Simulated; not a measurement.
Na (bcc (W type), space group No. 229) is relaxed with PBEsol in a plane-wave PAW code. What lattice parameters of the conventional cell result?

a = 4.171 Å.

Measured, for comparison: a (Å) 4.214 [static lattice; 0 K; as given in Daniel Mejia-Rodriguez, S. B. Trickey, Physical review. B. (2018), arXiv:1807.09216] against 4.171. The calculation is for a static lattice.

Space group Im-3m (bcc (W type)). The PBEsol relaxation kept the symmetry of its start.

Potentials: the later of the program's two PAW sets.
